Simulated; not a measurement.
According to PBEsol (plane waves, PAW), KI in the rock salt structure (Fm-3m) relaxes to a = 7.007 Å. K has 6 nearest neighbours from 3.50 Å (octahedral); I has 6 nearest neighbours from 3.50 Å (octahedral). Its formation energy from the elements is -142 kJ/mol-atom, with no fitted shifts.

It is gapped at this level: 3.87 eV (direct). The valence maximum lies at Γ and the conduction minimum at Γ. The screened hybrid HSE06 puts the gap at 5.03 eV. Gap from PBEsol with spin–orbit coupling: 3.55 eV. Electrons at the band edge weigh 0.32 mₑ (isotropic).

An equation-of-state fit gives a bulk modulus of 12.2 GPa. The relaxed-ion elastic constants in GPa are C11 = 29.6, C12 = 3.5, C44 = 3.5. The elastic constants imply a Debye temperature near 131 K. Perturbation theory gives ε∞ = 2.95. Born charges are K +1.13, I -1.13 e.

Measured, for comparison: gap (eV) 6.10 [temperature not stated; as given in arXiv:cond-mat/9809176] against 3.87 (3.55 with spin–orbit coupling); HSE06 5.03; B₀ (GPa) 12.7 [0 K or low temperature; 4 K; as given in Klaus Doll, Hermann Stoll, Physical review. B, Condensed matter (1998), arXiv:cond-mat/9801031] against 12.2; ε∞ 2.65 [room temperature; 297 K; as given in H. H. Li, Journal of Physical and Chemical Reference Data (1976), doi:10.1063/1.555536] against 2.95. The calculation is for a static lattice.

The cell was relaxed with PBEsol under the symmetry of its start. The references are the lowest solids computed at this level, not always the standard phases. Spin–orbit coupling is left out wherever it is not named.

Potentials: the later of the program's two PAW sets.
